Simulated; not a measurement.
InAgTe2:
```xyz
8
Lattice="-3.1765 3.1765 6.3190 3.1765 -3.1765 6.3190 3.1765 3.1765 -6.3190" Properties=species:S:1:pos:R:3 pbc="T T T"
In     0.0000     0.0000     6.3190
In     3.1765     0.0000     3.1595
Te     1.5237     1.5883     1.5798
Te    -1.5883     1.6528     4.7393
Te     1.6528     1.5883     7.8988
Te     4.7648     1.5237    -1.5798
Ag     0.0000     0.0000     0.0000
Ag     0.0000     3.1765     3.1595
```

Relaxed with LDA. Special points in fractions of this cell's reciprocal vectors: Γ (0.000, 0.000, 0.000); X (0.000, 0.000, 0.500); P (0.250, 0.250, 0.250); N (0.000, 0.500, 0.000); M (0.500, 0.500, -0.500); S (0.313, 0.687, -0.313); S0 (-0.313, 0.313, 0.313); R (-0.126, 0.126, 0.500); G (0.500, 0.500, -0.126).

List the band energies nearest the Fermi level at these points for DFT-LDA with PAW potentials.

In eV from the Fermi level; about four levels below and three above (degenerate sets whole), none deeper than 8.9 eV; points with the same levels are listed once.

```
k                          below                above
-  -----------------------------  -------------------
Γ  -2.20 -2.20 -0.08 -0.08 -0.02       0.02 1.74 1.80
X        -1.03 -1.03 -0.63 -0.63  0.79 0.79 2.78 2.78
P        -1.01 -1.01 -0.89 -0.89  1.19 1.19 2.57 2.57
N        -1.76 -1.49 -1.38 -0.74       1.76 2.06 2.75
M        -1.44 -1.44 -1.13 -1.13  1.41 1.41 1.79 1.79
S        -1.92 -1.55 -0.93 -0.75       1.54 1.87 2.20
R        -1.07 -1.07 -0.87 -0.87  1.05 1.05 3.24 3.24
```

Space group I-42d (chalcopyrite). Symmetry was held in the LDA relaxation; of distortions, only those at the zone centre were tested. No spin polarisation was allowed. The measured gap is 1.04 eV (direct or pseudo-direct at Γ; temperature not stated; as given in Arghya Ghosh, Subrata Jana, Dimple Rani et al., Physical review. B. (2024), arXiv:2401.16805), which this level misses. The Fermi level of a semimetal is unsure by some 0.05 eV on such meshes. Spin–orbit coupling is left out wherever it is not named.

Potentials: the later of the program's two PAW sets.
